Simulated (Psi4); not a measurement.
# B3LYP/6-31G(d) (spherical functions) run of PH3 (phosphine)

What is the vertical singlet–triplet gap of PH3 (phosphine) at B3LYP/6-31G* (spherical functions)? 

Program for the calculation: Psi4 1.11.

**What was measured.**

From NIST CCCBDB, for the gas: dipole moment 0.58 D.

The runs below are set against these values where they give the same quantity.

## (1) The molecule

The species is PH3 (4 atoms), meant as a singlet with charge 0. As SMILES, `P`. The shape is that of a PBE0-D4/def2-TZVP optimisation.

Bond lengths: P1–H2 1.420 Å, P1–H3 1.420 Å, P1–H4 1.420 Å. Angles: H2–P1–H3 93.1°, H2–P1–H4 93.1°, H3–P1–H4 93.1°.

## (2) The energy at B3LYP/6-31G(d) (spherical functions)

File job.json:

```json
{
  "schema_name": "qcschema_input",
  "schema_version": 1,
  "molecule": {
    "schema_name": "qcschema_molecule",
    "schema_version": 2,
    "symbols": ["P", "H", "H", "H"],
    "geometry": [0.65384524, -0.61699558, -0.62890085, 1.19222821, -0.06425069, 1.94074873, -1.90011962, -1.25288842, -0.10809233, 0.05423514, 1.93413469, -1.20356657],
    "molecular_charge": 0,
    "molecular_multiplicity": 1,
    "fix_symmetry": "c1"
  },
  "driver": "energy",
  "model": {
    "method": "b3lyp",
    "basis": "6-31G*"
  },
  "keywords": {
    "puream": true,
    "e_convergence": 1e-09,
    "d_convergence": 1e-08,
    "scf_type": "pk",
    "dft_radial_points": 99,
    "dft_spherical_points": 590,
    "scf_properties": ["WIBERG_LOWDIN_INDICES", "MAYER_INDICES", "DIPOLE"]
  }
}
```

Started as:

```sh
$ psi4 --qcschema job.json -n 1 --memory 1600MB
```

stdout (excerpt; [...] marks lines left out):

```text
[...]
  Running in c1 symmetry.
[...]
  Nuclear repulsion =   17.542621848700300
[...]
  Multiplicity = 1
[...]
  Nalpha       = 9
  Nbeta        = 9
[...]
    Number of basis functions: 24
[...]
   @RKS iter   1:  -343.10047211006690   -2.29006e-01   9.00119e-03 ADIIS/DIIS
[...]
   @RKS iter   7:  -343.13777505848435   -8.29914e-12   9.10761e-09 DIIS
[...]
    Orbital Energies [Eh]
    ---------------------
    Doubly Occupied:
       1A    -77.059845     2A     -6.550035     3A     -4.710982
       4A     -4.710982     5A     -4.706678     6A     -0.649649
       7A     -0.388209     8A     -0.388175     9A     -0.276141
[...]
  @RKS Final Energy:  -343.13777505848435
   => Energetics <=
    Nuclear Repulsion Energy =             17.5426218487002998
    One-Electron Energy =                -508.5050775617786485
    Two-Electron Energy =                 167.4485362094610252
    DFT Exchange-Correlation Energy =     -19.6238555548670668
    Empirical Dispersion Energy =           0.0000000000000000
    VV10 Nonlocal Energy =                  0.0000000000000000
    Total Energy =                       -343.1377750584844080
[...]
 Multipole Moments:
 ------------------------------------------------------------------------------------
     Multipole            Electronic (a.u.)      Nuclear  (a.u.)        Total (a.u.)
 ------------------------------------------------------------------------------------
 L = 1.  Multiply by 2.5417464519 to convert [e a0] to [Debye]
 Dipole X            :          0.9940464           -1.2197313           -0.2256849
 Dipole Y            :         -0.9380522            1.1510724            0.2130202
 Dipole Z            :         -0.9563508            1.1733711            0.2170204
 Magnitude           :                                                    0.3786940
[...]
```

The result, in JSON:

```text
{
 "driver": "energy",
 "model": {
  "method": "b3lyp",
  "basis": "6-31G*"
 },
 "success": true,
 "return_result": -343.13777505848435,
 "properties": {
  "calcinfo_nbasis": 24,
  "calcinfo_nmo": 24,
  "calcinfo_nalpha": 9,
  "calcinfo_nbeta": 9,
  "calcinfo_natom": 4,
  "nuclear_repulsion_energy": 17.5426218487003,
  "return_energy": -343.13777505848435,
  "scf_one_electron_energy": -508.50507756177865,
  "scf_two_electron_energy": 167.44853620946103,
  "scf_xc_energy": -19.623855554867067,
  "scf_dipole_moment": [-0.2256849347512062, 0.2130201922988395, 0.21702036731698682],
  "scf_total_energy": -343.13777505848435,
  "scf_iterations": 7
 }
}
```

It took 2.4 s on 1 thread of Intel Xeon 6975P-C (Granite Rapids), shared host; peak memory 0.37 GiB.

## (3) The triplet, same level

File h3p.py:

```python
import psi4

psi4.set_memory('1600 MB')
psi4.set_num_threads(1)
psi4.set_output_file('output.dat', False)

m = psi4.geometry("""
0 3
P
H 1 1.419782
H 1 1.419768 2 93.0914
H 1 1.419738 3 93.10704 2 -93.27822
symmetry c1
""")

options = {'basis': '6-31G*', 'reference': 'uks', 'puream': True, 'e_convergence': 1e-09, 'd_convergence': 1e-08, 'scf_type': 'pk', 'dft_radial_points': 99, 'dft_spherical_points': 590, 'maxiter': 200}
psi4.set_options(options)

energy_value, wavefunction = psi4.energy("b3lyp", molecule=m, return_wfn=True)
psi4.oeprop(wavefunction, "MULLIKEN_CHARGES", "QUADRUPOLE", "WIBERG_LOWDIN_INDICES", title="B3LYP")
print(f'total energy {energy_value:.8f} hartree = {energy_value * 27.211386:.5f} eV')
for k, v in sorted(psi4.core.scalar_variables().items()):
    print(f'{k:45s} {v:18.10f}')
```

Started as:

```sh
$ python h3p.py
```

output.dat (excerpt; [...] marks lines left out):

```text
[...]
  Running in c1 symmetry.
[...]
  Nuclear repulsion =   17.542619192579121
[...]
  Multiplicity = 3
[...]
  Nalpha       = 10
  Nbeta        = 8
[...]
    Number of basis functions: 24
[...]
   @UKS iter   1:  -342.88679474302080   -1.53291e-02   7.17095e-03 ADIIS/DIIS
[...]
   @UKS iter  25:  -342.91129289826836   -3.41061e-13   1.57508e-09 DIIS
[...]
   @S^2 Observed:                2.003534641E+00
[...]
  @UKS Final Energy:  -342.91129289826836
   => Energetics <=
    Nuclear Repulsion Energy =             17.5426191925791208
    One-Electron Energy =                -507.6086433161224818
    Two-Electron Energy =                 166.7735029163809486
    DFT Exchange-Correlation Energy =     -19.6187716911060406
    Empirical Dispersion Energy =           0.0000000000000000
    VV10 Nonlocal Energy =                  0.0000000000000000
    Total Energy =                       -342.9112928982684139
[...]
 Multipole Moments:
 ------------------------------------------------------------------------------------
     Multipole            Electronic (a.u.)      Nuclear  (a.u.)        Total (a.u.)
 ------------------------------------------------------------------------------------
 L = 1.  Multiply by 2.5417464519 to convert [e a0] to [Debye]
 Dipole X            :         -1.2007249            1.2474339            0.0467090
 Dipole Y            :         -1.1539010            1.1779455            0.0240445
 Dipole Z            :         -1.0934666            1.1161838            0.0227172
 Magnitude           :                                                    0.0572359
 L = 2.  Multiply by 1.3450342976 to convert [e a0^2] to [Debye ang]
 Quadrupole XX       :        -17.4711070            6.8424600          -10.6286470
 Quadrupole XY       :          0.8425794           -0.7041048            0.1384746
[...]
  Mulliken Charges: (a.u.)
   Center  Symbol    Alpha    Beta     Spin     Total
       1     P     8.25928  6.75486  1.50442 -0.01414
       2     H     0.64540  0.38453  0.26088 -0.02993
       3     H     0.64378  0.38539  0.25839 -0.02917
       4     H     0.45154  0.47522 -0.02369  0.07324
   Total alpha = 10.00000, Total beta =  8.00000, Total charge = -0.00000
  Wiberg Bond Indices using Orthogonal Lowdin Orbitals:
  Total Bond Index:
  Irrep: 1 Size: 4 x 4
[...]
```

On the terminal:

```text
total energy -342.91129290 hartree = -9331.09155 eV
CURRENT ENERGY                                   -342.9112928983
CURRENT REFERENCE ENERGY                         -342.9112928983
DD SOLVATION ENERGY                                 0.0000000000
DFT FUNCTIONAL TOTAL ENERGY                      -342.9112928983
DFT TOTAL ENERGY                                 -342.9112928983
DFT VV10 ENERGY                                     0.0000000000
DFT XC ENERGY                                     -19.6187716911
GRID ELECTRONS ALPHA                               10.0000000752
GRID ELECTRONS BETA                                 8.0000000218
GRID ELECTRONS TOTAL                               18.0000000969
NUCLEAR REPULSION ENERGY                           17.5426191926
ONE-ELECTRON ENERGY                              -507.6086433161
PCM POLARIZATION ENERGY                             0.0000000000
PE ENERGY                                           0.0000000000
SCF ITERATION ENERGY                             -342.9112928983
SCF ITERATIONS                                     25.0000000000
SCF TOTAL ENERGY                                 -342.9112928983
TWO-ELECTRON ENERGY                               166.7735029164
XC GRID RADIAL POINTS                              99.0000000000
XC GRID SPHERICAL POINTS                          590.0000000000
XC GRID TOTAL POINTS                           224086.0000000000
```

It took 8.1 s on 1 thread of Intel Xeon 6975P-C (Granite Rapids), shared host; peak memory 0.37 GiB.

## (4) What came out

At B3LYP/6-31G* (spherical functions):

```
                                        quantity          value
                           singlet: total energy  -343.13778 Eh
                          singlet: dipole moment         0.96 D
                            singlet: HOMO energy       -7.51 eV
                            singlet: LUMO energy        0.89 eV
                          singlet: HOMO–LUMO gap        8.40 eV
                           triplet: total energy  -342.91129 Eh
                          triplet: dipole moment         0.15 D
     triplet: HOMO energy (highest over α and β)       -1.70 eV
                                   triplet: ⟨S²⟩          2.004
vertical energy of the triplet above the singlet       6.163 eV
```

What this shows: At this shape the triplet lies 6.16 eV (595 kJ/mol) above the singlet. At B3LYP/6-31G*: Experiment gives 0.58 D for the dipole moment (NIST CCCBDB), so the computed value is 0.38 D (66 %) too high. Mulliken charges (triplet) run from -0.03 on H2 to +0.07 on H4; they depend strongly on the basis.
